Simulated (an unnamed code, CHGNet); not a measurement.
For rock-salt MgSe, the machine-learned potential CHGNet 0.3.0 (trained on PBE and PBE+U data) gives:

lattice constant a: 5.498 Å
zone-centre TO phonon frequency: 147 cm⁻¹
elastic constant C11: 120 GPa
elastic constant C44: 3.88 GPa
Voigt–Reuss–Hill shear modulus: 13.3 GPa

Problem. What does HSE06 (unnamed code, plane waves, PAW) give for the same quantities?

Solution. 
- lattice constant a: 5.465 Å (shrinks by 0.6 %)
- zone-centre TO phonon frequency: 181 cm⁻¹ (goes up by 23 %)
- elastic constant C11: 125 GPa (goes up by 4.2 %)
- elastic constant C44: 46.4 GPa (rises by 1100 %)
- Voigt–Reuss–Hill shear modulus: 45.4 GPa (grows by 240 %)

For comparison: lattice constant a 5.46 Å (measured, room temperature, no zero-point or thermal correction; as tabulated in Lucero et al. (2012), arXiv:1111.4515).

Changes are worked out from the printed values.

Unless a cell is named, each level is at its own relaxed cell (CHGNet 0.3.0 20.78, HSE06 20.40 Å³/atom).

The unnamed code's density-functional and Hartree–Fock values are scalar-relativistic unless marked +SOC, with PAW data made under PBE.
